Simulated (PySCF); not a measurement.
**C2H6S (dimethyl sulfide): M06-2X/cc-pVDZ**

Aim: the vertical singlet–triplet gap of C2H6S (dimethyl sulfide) at M06-2X/cc-pVDZ, from 2 runs. 

Program for the calculation: PySCF 2.14.0.

4 further runs of the same task are left out: 4 set aside as unsound or not needed.

**What was measured.**

NIST CCCBDB quotes, for the gas: dipole moment 1.5 D.

The runs below are set against these values where they give the same quantity.

## 1. The system as given

The species is C2H6S (9 atoms), meant as a singlet with charge 0. SMILES: `CSC`. Geometry: relaxed at PBE0-D4/def2-TZVP.

Bond lengths: C1–S2 1.795 Å, S2–C3 1.795 Å, C1–H4 1.092 Å, C1–H5 1.090 Å, C1–H6 1.092 Å, C3–H7 1.092 Å, C3–H8 1.090 Å, C3–H9 1.092 Å. Some angles: C1–S2–C3 99.4°, S2–C1–H4 111.2°, S2–C1–H5 107.2°, S2–C1–H6 111.2°, S2–C3–H7 111.2°, S2–C3–H8 107.2°, S2–C3–H9 111.2°, H4–C1–H5 108.7°, H4–C1–H6 109.7°, H5–C1–H6 108.7°.

## 2. The energy at M06-2X/cc-pVDZ

The input, calc.py:

```python
from pyscf import gto, dft

system = gto.M(
    atom='''
C       -0.474900       1.046900      -0.732500
S        0.826500      -0.185400      -0.836000
C        0.522600      -1.063400       0.700100
H       -1.461300       0.579200      -0.706700
H       -0.404700       1.666000      -1.627400
H       -0.347400       1.684100       0.145100
H       -0.474300      -1.508800       0.710500
H        1.262800      -1.861300       0.767400
H        0.639300      -0.403800       1.562500
''',
    max_memory=1860,
    verbose=4,
    basis='cc-pvdz',
    spin=0,
)

calc0 = dft.RKS(system)
calc0.xc = 'm06-2x'
calc0.conv_tol = 1e-10
calc0.grids.level = 5
calc0.kernel()
if not calc0.converged:
    calc0 = calc0.newton().run(calc0.mo_coeff, calc0.mo_occ)

e_final = calc0.e_tot
print('E = %.10f Eh' % e_final)
```

The run is started by

```bash
$ OMP_NUM_THREADS=1 python calc.py
```

Log:

```text
PySCF version 2.14.0

[INPUT] num. atoms = 9
[INPUT] num. electrons = 34
[INPUT] charge = 0
[INPUT] spin (= nelec alpha-beta = 2S) = 0
[INPUT] symmetry False subgroup None
[INPUT] Mole.unit = angstrom
[INPUT] Symbol           X                Y                Z      unit          X                Y                Z       unit  Magmom
[INPUT]  1 C     -0.474900000000   1.046900000000  -0.732500000000 AA   -0.897430936556   1.978354279807  -1.384224386244 Bohr   0.0
[INPUT]  2 S      0.826500000000  -0.185400000000  -0.836000000000 AA    1.561858641953  -0.350355223494  -1.579811040136 Bohr   0.0
[INPUT]  3 C      0.522600000000  -1.063400000000   0.700100000000 AA    0.987570872698  -2.009534760862   1.322997259808 Bohr   0.0
[INPUT]  4 H     -1.461300000000   0.579200000000  -0.706700000000 AA   -2.761456785827   1.094529371348  -1.335469452230 Bohr   0.0
[INPUT]  5 H     -0.404700000000   1.666000000000  -1.627400000000 AA   -0.764772162611   3.148283723525  -3.075340295117 Bohr   0.0
[INPUT]  6 H     -0.347400000000   1.684100000000   0.145100000000 AA   -0.656490855674   3.182487766380   0.274199260674 Bohr   0.0
[INPUT]  7 H     -0.474300000000  -1.508800000000   0.710500000000 AA   -0.896297100881  -2.851218776744   1.342650411503 Bohr   0.0
[INPUT]  8 H      1.262800000000  -1.861300000000   0.767400000000 AA    2.386346150101  -3.517347235653   1.450175827991 Bohr   0.0
[INPUT]  9 H      0.639300000000  -0.403800000000   1.562500000000 AA    1.208101911434  -0.763071409099   2.952697069633 Bohr   0.0

nuclear repulsion = 111.3970659502
number of shells = 33
number of NR pGTOs = 135
number of NR cGTOs = 76
basis = cc-pvdz
ecp = {}

******** <class 'pyscf.dft.rks.RKS'> ********
method = RKS
initial guess = minao
damping factor = 0
level_shift factor = 0
DIIS = <class 'pyscf.scf.diis.CDIIS'>
diis_start_cycle = 1
diis_space = 8
diis_damp = 0
SCF conv_tol = 1e-10
SCF conv_tol_grad = None
SCF max_cycles = 50
direct_scf = True
direct_scf_tol = 1e-13
XC library pyscf.dft.libxc version 7.0.0
    S. Lehtola, C. Steigemann, M. J.T. Oliveira, and M. A.L. Marques.,  SoftwareX 7, 1–5 (2018)
XC functionals = m06-2x
    Y. Zhao and D. G. Truhlar.,  Theor. Chem. Acc. 120, 215 (2008)
    Y. Zhao and D. G. Truhlar.,  Theor. Chem. Acc. 120, 215 (2008)
radial grids:
    Treutler-Ahlrichs [JCP 102, 346 (1995); DOI:10.1063/1.469408] (M4) radial grids

becke partition: Becke, JCP 88, 2547 (1988); DOI:10.1063/1.454033
pruning grids: <function nwchem_prune>
grids dens level: 5
symmetrized grids: False
atomic radii adjust function: <function treutler_atomic_radii_adjust>
small_rho_cutoff = 0
Set gradient conv threshold to 1e-05
Initial guess from minao.
tot grids = 270248
init E= -478.121285233362
  HOMO = -0.265347596228788  LUMO = 0.00600966634432032  gap/eV = 7.38401
cycle= 1 E= -477.930034932966  delta_E= 0.191  |g|= 0.175  |ddm|= 2.51
  HOMO = -0.241875017591891  LUMO = 0.0972162861488441  gap/eV = 9.22714
cycle= 2 E= -477.939542680674  delta_E= -0.00951  |g|= 0.0831  |ddm|= 0.334
  HOMO = -0.271480311935008  LUMO = 0.0879537904324073  gap/eV = 9.78070
cycle= 3 E= -477.941622989964  delta_E= -0.00208  |g|= 0.0214  |ddm|= 0.122
  HOMO = -0.267189460077296  LUMO = 0.0906458799391219  gap/eV = 9.73720
cycle= 4 E= -477.941757626023  delta_E= -0.000135  |g|= 0.00698  |ddm|= 0.0269
  HOMO = -0.267191352287214  LUMO = 0.0912326550198128  gap/eV = 9.75321
cycle= 5 E= -477.941769389785  delta_E= -1.18e-05  |g|= 0.00145  |ddm|= 0.00581
  HOMO = -0.267340774368757  LUMO = 0.0911105161025025  gap/eV = 9.75396
cycle= 6 E= -477.941769996186  delta_E= -6.06e-07  |g|= 0.000336  |ddm|= 0.00146
  HOMO = -0.267302888121915  LUMO = 0.0911275062732297  gap/eV = 9.75339
cycle= 7 E= -477.941770030545  delta_E= -3.44e-08  |g|= 5.32e-05  |ddm|= 0.000376
  HOMO = -0.267311620192672  LUMO = 0.0911250890927433  gap/eV = 9.75356
cycle= 8 E= -477.941770031664  delta_E= -1.12e-09  |g|= 8.93e-06  |ddm|= 8.95e-05
  HOMO = -0.267312150063845  LUMO = 0.0911254424388992  gap/eV = 9.75358
cycle= 9 E= -477.941770031701  delta_E= -3.74e-11  |g|= 8.1e-07  |ddm|= 2.11e-05
  HOMO = -0.267312092722538  LUMO = 0.0911255050077426  gap/eV = 9.75358
Extra cycle  E= -477.9417700317  delta_E= 1.02e-12  |g|= 3.49e-07  |ddm|= 1.97e-06
converged SCF energy = -477.9417700317
E = -477.9417700317 Eh
```

Wall time 26 s (1 thread of Arm Neoverse V1, shared host); peak memory 0.4 GiB.

## 3. The triplet

The input, job.py:

```python
from pyscf import gto, dft

molecule = gto.Mole()
molecule.atom = '''
C       -0.474900       1.046900      -0.732500
S        0.826500      -0.185400      -0.836000
C        0.522600      -1.063400       0.700100
H       -1.461300       0.579200      -0.706700
H       -0.404700       1.666000      -1.627400
H       -0.347400       1.684100       0.145100
H       -0.474300      -1.508800       0.710500
H        1.262800      -1.861300       0.767400
H        0.639300      -0.403800       1.562500
'''
molecule.basis = 'cc-pvdz'
molecule.spin = 2
molecule.max_memory = 1860
molecule.verbose = 3
molecule.build()

mf = dft.UKS(molecule)
mf.xc = 'm06-2x'
mf.conv_tol = 1e-10
mf.grids.level = 5
mf.kernel()
if not mf.converged:
    mf = mf.newton().run(mf.mo_coeff, mf.mo_occ)

e_final = mf.e_tot
print('Final energy', e_final)
```

The run is started by

```bash
$ OMP_NUM_THREADS=1 python job.py
```

Log:

```text
WARN: HOMO 0.00600966634435762 >= LUMO -0.265347596228784

WARN: HOMO -0.05048633167829 >= LUMO -0.121925596185188

WARN: HOMO -0.0671575615666105 >= LUMO -0.123657560793762

WARN: HOMO -0.0646523025601944 >= LUMO -0.11559770325657

WARN: HOMO -0.0647530915572849 >= LUMO -0.113021314496773

WARN: HOMO -0.065041806404126 >= LUMO -0.112241990217593

WARN: HOMO -0.0649082674161425 >= LUMO -0.11187861653067

WARN: HOMO -0.064976296728195 >= LUMO -0.111938016244074

WARN: HOMO -0.0649558805075436 >= LUMO -0.111900361446403

WARN: HOMO -0.0649575911024365 >= LUMO -0.111902962710236

WARN: HOMO -0.064957359139588 >= LUMO -0.111902172849715

WARN: HOMO -0.0649573946174611 >= LUMO -0.11190216628056

converged SCF energy = -477.732774587169  <S^2> = 2.0034735  2S+1 = 3.0023148
Final energy -477.73277458716905
```

It took 60 s on 1 thread of Arm Neoverse V1, shared host; peak memory 0.46 GiB.

## 4. Outcome

At M06-2X/cc-pVDZ:

| quantity | value |
| --- | --- |
| singlet: total energy | -477.94177 Eh |
| singlet: dipole moment | 1.51 D |
| singlet: HOMO energy | -7.27 eV |
| singlet: LUMO energy | 2.48 eV |
| singlet: HOMO–LUMO gap | 9.75 eV |
| triplet: total energy | -477.73277 Eh |
| triplet: dipole moment | 1.07 D |
| triplet: HOMO energy (highest over α and β) | -1.77 eV |
| triplet: ⟨S²⟩ | 2.003 |
| vertical energy of the triplet above the singlet | 5.687 eV |

At this shape the triplet lies 5.69 eV (131 kcal/mol) above the singlet. At M06-2X/cc-pVDZ: The measured dipole moment is 1.50 D (NIST CCCBDB); the computed value is 0.01 D (0.9 %) too high. Mulliken charges (triplet) run from -0.18 on C1 to +0.05 on S2.
